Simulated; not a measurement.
**C₄H₇Cl: inputs that go wrong**

3 inputs were typed for C₄H₇Cl. Each is run as it stands; the log then has to tell whether the result can be used.

Method: the settings change from run to run; program: unnamed code, Gaussian basis.

### 1 The geometry

An earlier PBE0-D4 in a triple-zeta def2 set relaxation fixed the geometry.

SMILES `C=CCCCl`, 12 atoms, charge 0, spin multiplicity 1.

Atoms are counted from 1 here; the program's logs count them from 0.

Bond lengths: C1–C2 1.325 Å, C1–H6 1.084 Å, C1–H7 1.086 Å, C2–C3 1.492 Å, C2–H8 1.087 Å, C3–C4 1.517 Å, C3–H9 1.096 Å, C3–H10 1.096 Å, C4–Cl5 1.788 Å, C4–H11 1.090 Å, C4–H12 1.089 Å. Angles: C2–C1–H6 121.5°, C2–C1–H7 121.6°, H6–C1–H7 116.9°, C1–C2–C3 124.4°, C1–C2–H8 119.6°, C3–C2–H8 116.0°, C2–C3–C4 113.7°, C2–C3–H9 110.1°, C2–C3–H10 109.7°, C4–C3–H9 108.4°, C4–C3–H10 107.6°, H9–C3–H10 107.2°, C3–C4–Cl5 112.1°, C3–C4–H11 111.4°, C3–C4–H12 111.1°, Cl5–C4–H11 106.5°, Cl5–C4–H12 106.2°, H11–C4–H12 109.2°.

Geometry (Å):

| atom | x (Å) | y (Å) | z (Å) |
| --- | --- | --- | --- |
| C1 | -0.8722 | 1.5007 | 1.0178 |
| C2 | -0.6960 | 0.2476 | 0.6248 |
| C3 | 0.6190 | -0.3349 | 0.2267 |
| C4 | 0.6504 | -0.8534 | -1.1982 |
| Cl5 | -0.4555 | -2.2379 | -1.4341 |
| H6 | -1.8507 | 1.8750 | 1.2952 |
| H7 | -0.0426 | 2.1987 | 1.0817 |
| H8 | -1.5497 | -0.4235 | 0.5729 |
| H9 | 0.8851 | -1.1576 | 0.8997 |
| H10 | 1.4027 | 0.4252 | 0.3193 |
| H11 | 0.3416 | -0.0861 | -1.9075 |
| H12 | 1.6449 | -1.2091 | -1.4644 |

### 2 Attempt 1

The input, in.yaml:

```yaml
crystal:
  periodic: [false, false, false]
  atoms:
    - {symbol: C, position_ang: [-0.957554, 1.554109, 1.034038]}
    - {symbol: C, position_ang: [-0.744137, 0.203304, 0.582210]}
    - {symbol: C, position_ang: [0.473597, -0.416252, 0.297639]}
    - {symbol: C, position_ang: [0.484623, -0.932098, -1.088580]}
    - {symbol: Cl, position_ang: [-0.526093, -2.169355, -1.306176]}
    - {symbol: H, position_ang: [-1.846991, 1.898772, 1.207041]}
    - {symbol: H, position_ang: [-0.002651, 2.128445, 1.078613]}
    - {symbol: H, position_ang: [-1.508888, -0.368246, 0.624178]}
    - {symbol: H, position_ang: [0.892996, -1.185590, 0.841592]}
    - {symbol: H, position_ang: [1.366371, 0.517673, 0.316596]}
    - {symbol: H, position_ang: [0.239053, -0.098087, -1.984946]}
    - {symbol: H, position_ang: [1.573692, -1.366700, -1.522630]}
basis:
  gaussian: {orbitals: 6-31G}
magnetization: {spin_polarized: true, initial_magnetization: 0}
hamiltonian: {xc: {name: HF}}
correlation: {method: mp2, frozen_orbitals: {C: 9}}
```

Command:

```
$ dft run in.yaml --threads 4 --pin off --events-out ev --progress --plain --max-ram 10444MiB
```

Standard output:

```text
Functional definition: HF
  name "HF"
  cite "Fock, Z. Phys. 61, 126 (1930) doi:10.1007/BF01340294"
  parent pbe
  exchange = exact_x
  correlation = 0
Error: "frozen_orbitals" has no count for Cl
```

Run time: 0.05 s. Hardware: 4 threads of Arm Neoverse V1, shared host.

Diagnosis: Refused before any calculation. Frozen orbitals are typed for one element alone, and the program wants a count for each. Its coordinates are also moved off the relaxed structure. To mend it, leave frozen_orbitals out, or give every element a count that its core really has.

### 3 Attempt 2

The input, in.yaml:

```yaml
crystal:
  periodic: [false, false, false]
  atoms:
    - {symbol: C, position_ang: [-0.872239, 1.500686, 1.017827]}
    - {symbol: C, position_ang: [-0.696019, 0.247599, 0.624768]}
    - {symbol: C, position_ang: [0.618950, -0.334868, 0.226677]}
    - {symbol: C, position_ang: [0.650428, -0.853427, -1.198189]}
    - {symbol: Cl, position_ang: [-0.455458, -2.237862, -1.434060]}
    - {symbol: H, position_ang: [-1.850682, 1.875009, 1.295183]}
    - {symbol: H, position_ang: [-0.042613, 2.198672, 1.081657]}
    - {symbol: H, position_ang: [-1.549731, -0.423461, 0.572942]}
    - {symbol: H, position_ang: [0.885096, -1.157569, 0.899747]}
    - {symbol: H, position_ang: [1.402725, 0.425202, 0.319345]}
    - {symbol: H, position_ang: [0.341612, -0.086098, -1.907485]}
    - {symbol: H, position_ang: [1.644931, -1.209083, -1.464411]}
basis:
  gaussian: {orbitals: def2-SVP}
hamiltonian: {xc: {name: B3LYP5}}
smearing: {width: 0.1}
```

The command is unchanged.

Standard output:

```text
Error: YAML parse error: error: line 19 column 1: unknown field `smearing`, expected one of crystal, accuracy, basis, kpoints, hamiltonian, magnetization, projection, total_charge, correlation, batch, efield, external_charges, scf, relax, neb, saddle, md, ramp, phonons, dielectric, real_time, elastic, magnetic_configurations, gw, evaluate, workflow, output, checkpoint, execution
  --> <input>:19:1
   |
17 |   gaussian: {orbitals: def2-SVP}
18 | hamiltonian: {xc: {name: B3LYP5}}
19 | smearing: {width: 0.1}
   | ^ unknown field `smearing`, expected one of crystal, accuracy, basis, kpoints, hamiltonian, magnetization, projection, total_charge, correlation, batch, efield, external_charges, scf, relax, neb, saddle, md, ramp, phonons, dielectric, real_time, elastic, magnetic_configurations, gw, evaluate, workflow, output, checkpoint, execution
```

Wall time 0.05 s (4 threads of Arm Neoverse V1, shared host).

**Diagnosis.** Refused before any calculation. The input holds a key that doesn't belong there. Fix: remove the key, or spell it as the input reference has it.

### 4 Attempt 3

The input, in.yaml:

```yaml
crystal:
  periodic: [true, true, true]
  atoms:
    - {symbol: C, position_ang: [-0.872239, 1.500686, 1.017827]}
    - {symbol: C, position_ang: [-0.696019, 0.247599, 0.624768]}
    - {symbol: C, position_ang: [0.618950, -0.334868, 0.226677]}
    - {symbol: C, position_ang: [0.650428, -0.853427, -1.198189]}
    - {symbol: Cl, position_ang: [-0.455458, -2.237862, -1.434060]}
    - {symbol: H, position_ang: [-1.850682, 1.875009, 1.295183]}
    - {symbol: H, position_ang: [-0.042613, 2.198672, 1.081657]}
    - {symbol: H, position_ang: [-1.549731, -0.423461, 0.572942]}
    - {symbol: H, position_ang: [0.885096, -1.157569, 0.899747]}
    - {symbol: H, position_ang: [1.402725, 0.425202, 0.319345]}
    - {symbol: H, position_ang: [0.341612, -0.086098, -1.907485]}
    - {symbol: H, position_ang: [1.644931, -1.209083, -1.464411]}
basis:
  gaussian: {orbitals: 6-31G}
hamiltonian: {xc: {name: B97}}
accuracy: high
output: {forces: true}
```

Launched as before.

Standard output:

```text
Error: YAML parse error: error: line 2 column 3: crystal: missing field `lattice` (a structure is typed as `lattice` and `atoms`, a molecule's as `atoms` in Å alone, or read from a run's directory, `checkpoint`)
 --> <input>:2:3
  |
1 | crystal:
2 |   periodic: [true, true, true]
  |   ^ crystal: missing field `lattice` (a structure is typed as `lattice` and `atoms`, a molecule's as `atoms` in Å alone, or read from a run's directory, `checkpoint`)
3 |   atoms:
4 |     - {symbol: C, position_ang: [-0.872239, 1.500686, 1.017827]}
  |
```

Wall time 0.05 s (4 threads of Arm Neoverse V1, shared host).

What is wrong: Refused before any calculation. The molecule is marked periodic without a cell. To mend it, set periodic to false, or give a lattice.

### 5 How the tries ended

| attempt | level | ended | cause | time |
| --- | --- | --- | --- | --- |
| 1 | MP2/6-31G | refused | frozen orbitals are typed for one element alone, and the program wants a count for each | 0.05 s |
| 2 | B3LYP5/def2-SVP | refused | the input holds a key that doesn't belong there | 0.05 s |
| 3 | B97/6-31G | refused | the molecule is marked periodic without a cell | 0.05 s |

In words: 3 refused. A refusal costs next to no computing time.
